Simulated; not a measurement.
System: rutile GeO2. Method: rVV10 (PAW).

Settings: plane-wave cutoff 520 eV, 8×8×12 k mesh (along the axes of the cell as run), Fermi–Dirac smearing 0.01 eV, scalar-relativistic PAW data made under PBE.

Shape and atoms are relaxed at each volume.

The direct gap at Γ against volume; x = 100 ln(V/9.879 Å³). One gap is withheld.

```tsv
V (Å³/atom)	x	gap (eV)
9.484	-4.08	?
9.681	-2.02	1.113
9.879	0.00	0.893
10.076	1.97	0.699
10.274	3.92	0.531
```

Problem. Fit a straight line to the rows shown, give the volume deformation potential and predict the withheld gap.

Solution. Means of the 4 rows: x̄ = 0.968, ȳ = 0.8090 eV. Σ(x − x̄)(y − ȳ) = -1.9205 and Σ(x − x̄)² = 19.583, so the slope is -0.0981 eV per unit of x, and dE_g/d ln V = -9.8 eV. At x = -4.08: 0.8090 + (-0.0981) × (-4.08 − (0.968)) = 1.304 eV. The run gives 1.356 eV, 0.052 eV above the line, as the curve bends the same way over all rows.

Measured, for comparison: band gap 4.68 eV (temperature not stated, no zero-point or thermal correction, direct (forbidden), UV absorption; as tabulated in Mengle et al. (2019), arXiv:1905.10301).

Spin–orbit coupling is not included.

Note: the bulk modulus comes from volumes at which shape and atoms were relaxed.
